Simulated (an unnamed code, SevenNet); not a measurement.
For cubic perovskite BaSnO₃, the machine-learned potential SevenNet-l3i5 (trained on PBE and PBE+U data) gives:

* **equilibrium lattice constant a**: 4.187 Å
* **bulk modulus B0**: 139 GPa
* **elastic constant C11**: 261 GPa
* **elastic constant C44**: 89.7 GPa
* **Voigt–Reuss–Hill shear modulus**: 90.2 GPa

Task: What does HSE06 in the unnamed code (plane waves, PAW) give for the same quantities?

Result: 
- lattice constant a: 4.122 Å (shrinks by 1.6 %)
- bulk modulus: 160 GPa (goes up by 15 %)
- elastic constant C11: 293 GPa (increases by 12 %)
- elastic constant C44: 104 GPa (rises by 16 %)
- Voigt–Reuss–Hill shear modulus: 102 GPa (grows by 13 %)

For comparison: lattice constant a 4.116 Å (measured, temperature not stated, not corrected to a static lattice; as tabulated in Lee et al. (2017), arXiv:1707.09778).

Changes are worked out from the printed values.

Unless a cell is named, each level is at its own relaxed cell (SevenNet-l3i5 14.68, HSE06 14.00 Å³/atom).

The unnamed code's density-functional and Hartree–Fock values are scalar-relativistic unless marked +SOC, with PAW data made under PBE.

The unnamed code is a first-principles code.
